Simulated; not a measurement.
Relaxed-ion elastic tensor of InAs (zinc blende, space group No. 216) in GPa (Voigt order), LDA (plane waves, PAW); density 5.76 g/cm³, 27.35 Å³ per atom.

```csv
,1,2,3,4,5,6
1,84.4,47.9,47.9,0.0,0.0,0.0
2,47.9,84.4,47.9,0.0,0.0,0.0
3,47.9,47.9,84.4,0.0,0.0,0.0
4,0.0,0.0,0.0,37.9,0.0,0.0
5,0.0,0.0,0.0,0.0,37.9,0.0
6,0.0,0.0,0.0,0.0,0.0,37.9
```

Problem. Is the crystal mechanically stable?

Solution. Yes: the smallest eigenvalue of C is 36.5 GPa.

Problem. Work out the Voigt, Reuss and Hill averages.

Solution. K_V = 60.0, K_R = 60.0, K_H = 60.0; G_V = 30.0, G_R = 26.5, G_H = 28.3 GPa.

Problem. Give Young's modulus, Poisson's ratio, Pugh's ratio and the universal anisotropy index.

Solution. E = 9KG/(3K + G) = 73.3 GPa; ν = 0.30; K/G = 2.12 (ductile by the Pugh limit of 1.75); A_U = 5G_V/G_R + K_V/K_R − 6 = 0.67.

Problem. Estimate the sound speeds and the Debye temperature.

Solution. v_l = √((K + 4G/3)/ρ) = 4120 m/s, v_t = √(G/ρ) = 2220 m/s, mean 2470 m/s; Θ = (h/k)(3n/4πV)^(1/3) v_m = 244 K.

Problem. Give the Zener ratio and Young's modulus along [100], [110] and [111].

Solution. A = 2C44/(C11 − C12) = 2.07; 1/E = S11 − 2(S11 − S12 − S44/2)Γ with Γ = 0, 1/4, 1/3 gives 49.7, 76.8, 93.9 GPa.

Problem. Solve the Christoffel equation for the three sound speeds along [100], [110], [111].

Solution. Eigenvalues of C_ijkl n_j n_l equal ρv². In km/s, slowest first: [100] 2.56, 2.56, 3.83; [110] 1.78, 2.56, 4.25; [111] 2.08, 2.08, 4.38.

Space group F-43m (zinc blende). Symmetry was held in the LDA relaxation; of distortions, only those at the zone centre were tested. The measured gap is 0.44 eV (E0, Γ; static lattice; as given in arXiv:2302.06325), which this level misses. As this level gives no gap, shear constants depend on the k-mesh and smearing (Fermi–Dirac, 0.1 eV here).

Potentials: the earlier of the program's two PAW sets. The files were generated under PBE; for other functionals the program regenerates the frozen cores, and for LDA and PBEsol the local potential too.
